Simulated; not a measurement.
According to DFT-PBE with PAW potentials, Ga2O3 in the monoclinic phase (C2/m; Pearson symbol mS20) relaxes to a = 12.455 Å, b = 3.083 Å, c = 5.877 Å, β = 103.7°. Ga on 4i has 6 nearest neighbours from 1.97 Å (octahedral); Ga on 4i has 4 nearest neighbours from 1.86 Å (tetrahedral); O on 4i has 3 nearest neighbours from 1.86 Å (trigonal planar). Against the elements it lies at -1.81 eV/atom, with no fitted shifts.

It is gapped at this level: 2.01 eV (smallest direct gap 2.04 eV).

Measured, for comparison: gap (eV) 4.85 [ARPES, indirect, as cited; room temperature; as given in Kelsey A. Mengle, Guangsha Shi, Dylan Bayerl et al., Applied Physics Letters (2016), arXiv:1902.02681] against 2.01 (no spin–orbit coupling). The calculation is for a static lattice.

The cell was relaxed with PBE under the symmetry of its start. The references are the lowest solids computed at this level, not always the standard phases (solids in place of the gases). Spin–orbit coupling is left out wherever it is not named.

Potentials: the earlier of the program's two PAW sets.
